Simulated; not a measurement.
# NaH₂+ (triplet): trial inputs and their diagnosis at scale of all distances = 1.741

4 inputs are run for NaH₂+ (triplet) as typed; the log has to tell whether the result can be used and what must change.

Program: an electronic-structure code, Gaussian basis. Level of theory: the settings change from run to run. These are calculated values, not measurements.

21 further runs of the same task are left out: 21 that didn't finish. Runs told in other sessions of the task aren't counted.

## (1) The system

The geometry derives from a PBE0/def2-TZVP stationary point (not a proven minimum). All distances are scaled together.

3 atoms, charge 1, spin multiplicity 3.

Atoms are counted from 1 here; the program's logs count them from 0.

No contacts short enough for the rule that draws bonds.

## (2) Attempt 1

Input file in.yaml:

```yaml
crystal:
  periodic: [false, false, false]
  atoms:
    - {symbol: Na, position_ang: [0.000000, 0.000000, 0.000000]}
    - {symbol: H, position_ang: [0.000000, 0.000000, -4.574303]}
    - {symbol: H, position_ang: [0.000000, 0.000000, 4.574303]}
basis:
  gaussian: {orbitals: def2-mTZVP}
total_charge: 1
magnetization: {spin_polarized: false, initial_magnetization: 2}
correlation: {method: sc_nevpt2, electrons: all, active_space: {window: {electrons: 6, orbitals: 4}}}
output: {forces: true}
```

Started as:

```bash
> dft run in.yaml --threads 1 --pin off --events-out ev --progress --plain --max-ram 2393MiB
```

Log:

```text
Functional definition: HF
  name "HF"
  cite "Fock, Z. Phys. 61, 126 (1930) doi:10.1007/BF01340294"
  parent pbe
  exchange = exact_x
  correlation = 0
234 factors; integrals over basis functions are off by at most 1.5e-4 eV
mean field evaluation 1: about -4426.1102 eV, gradient 4.6e0 eV
mean field evaluation 2: about -4426.1102 eV, gradient 4.6e0 eV
mean field evaluation 4: about -4426.4157 eV, gradient 1.5e0 eV
mean field evaluation 8: about -4426.4770 eV, gradient 1.3e-3 eV
mean field -4426.47697937 eV, -162.6700286181 hartree, gradient 2.0e-6 eV, S^2 2.000000; 0 other end points of the search recorded, 0 dependent functions left out
reference -4426.47697937 eV, -162.6700286181 hartree; 7, 5 occupied and 13, 15 virtual orbitals, 234 factors
state -4426.47697937 eV, -162.6700286181 hartree
state -4426.47697937 eV, -162.6700286181 hartree; corrected -4428.39207513 eV, -162.7404070892 hartree
WARN: 2 active orbitals are nearly empty or full. The corrections depend on them more than the energy does, and are more stable in an active space without them
the calculation of the forces begins
Error: an active orbital is full or empty, and SC-NEVPT2 has no forces then: leave it out of the active space
```

Run time: 0.12 s. Hardware: 1 thread of INTEL XEON PLATINUM 8581C at 2.10GHz, shared host.

Diagnosis: The run stopped with an error. It says: «an active orbital is full or empty, and SC-NEVPT2 has no forces then: leave it out of the active space». Cure: drop the forces, or choose an active space whose orbitals are all partly filled.

## (3) Attempt 2

Input file in.yaml:

```yaml
crystal:
  periodic: [false, false, false]
  atoms:
    - {symbol: Na, position_ang: [0.000000, 0.000000, 0.000000]}
    - {symbol: H, position_ang: [0.000000, 0.000000, -4.574303]}
    - {symbol: H, position_ang: [0.000000, 0.000000, 4.574303]}
basis:
  gaussian: {orbitals: "6-31G*"}
total_charge: 1
magnetization: {spin_polarized: false, initial_magnetization: 2}
correlation: {method: CCSDT(Q), electrons: outside_noble_gas}
scf: {lower_state_search: off}
```

Launched as before.

Log:

```text
Error: YAML parse error: error: line 11 column 23: unknown variant `CCSDT(Q)`, expected one of mp2, rpa, ccsd, ccsd_t, bccd, bccd_t, ccsdt, ccsdt_q, ccsdt_q_b, ccsdtq, fci, sc_nevpt2, fic_nevpt4_sd, fic_mrcisd_q, fic_mrcisd_q_relaxed
  --> <input>:11:23
   |
 9 | total_charge: 1
10 | magnetization: {spin_polarized: false, initial_magnetization: 2}
11 | correlation: {method: CCSDT(Q), electrons: outside_noble_gas}
   |                       ^ unknown variant `CCSDT(Q)`, expected one of mp2, rpa, ccsd, ccsd_t, bccd, bccd_t, ccsdt, ccsdt_q, ccsdt_q_b, ccsdtq, fci, sc_nevpt2, fic_nevpt4_sd, fic_mrcisd_q, fic_mrcisd_q_relaxed
12 | scf: {lower_state_search: off}
   |
```

Wall time 0.03 s (1 thread of INTEL XEON PLATINUM 8581C at 2.10GHz, shared host).

**Diagnosis.** The run was refused. The method's name isn't one that the program knows. To mend it, name one from the list in the message.

## (4) Attempt 3

Input file in.yaml:

```yaml
crystal:
  periodic: [false, false, false]
  atoms:
    - {symbol: Na, position_ang: [0.000000, 0.000000, 0.000000]}
    - {symbol: H, position_ang: [0.000000, 0.000000, -4.574303]}
    - {symbol: H, position_ang: [0.000000, 0.000000, 4.574303]}
basis:
  gaussian: {orbitals: STO-3G}
total_charge: 1
magnetization: {spin_polarized: false, initial_magnetization: 2}
correlation: {method: fic_mrcisd_q, electrons: all}
scf: {omitted_lower_state_checks: [cluster_reference]}
output: {forces: true}
```

Same command.

Log:

```text
Error: this correlation method needs an active space: name one as the reference
```

It took 0.03 s on 1 thread of INTEL XEON PLATINUM 8581C at 2.10GHz, shared host.

What is wrong: The run was refused. This method needs an active space and has none. Cure: add an active_space block.

## (5) Attempt 4

Input file in.yaml:

```yaml
crystal:
  periodic: [false, false, false]
  atoms:
    - {symbol: Na, position_ang: [0.000000, 0.000000, 0.000000]}
    - {symbol: H, position_ang: [0.000000, 0.000000, -4.574303]}
    - {symbol: H, position_ang: [0.000000, 0.000000, 4.574303]}
basis:
  gaussian: {orbitals: def2-SVP, fitting: {mean_field: def2-universal-jkfit}}
total_charge: 1
magnetization: {spin_polarized: true, initial_magnetization: 3}
correlation: {method: ccsdt_q, electrons: all}
output: {forces: true}
```

Launched as before.

Log:

```text
Error: a molecule whose nuclei and cores have a total charge of 13 cannot have a net charge of 1 together with 3 unpaired electrons
```

Run time: 0.03 s. Hardware: 1 thread of INTEL XEON PLATINUM 8581C at 2.10GHz, shared host.

Diagnosis: The run was refused. The number of unpaired electrons doesn't fit the electron count. Fix: make charge and initial_magnetization agree.

## (6) Summary

| attempt | level | ended | cause | time |
| --- | --- | --- | --- | --- |
| 1 | NEVPT2(6,4)/def2-mTZVP | stopped by an error | an active orbital is full or empty, and SC-NEVPT2 has no forces then: leave it out of the active space | 0.12 s |
| 2 | 'CCSDT(Q)'/6-31G* | refused | the method's name isn't one that the program knows | 0.03 s |
| 3 | 'fic_mrcisd_q'/STO-3G | refused | this method needs an active space and has none | 0.03 s |
| 4 | CCSDT(Q) on UHF/def2-SVP | refused | the number of unpaired electrons doesn't fit the electron count | 0.03 s |

1 stopped by an error, 3 refused.

Hardware used for the timed run behind this: one thread of Intel Xeon Platinum 8581C. The machine was shared with other jobs. The program was a development build.
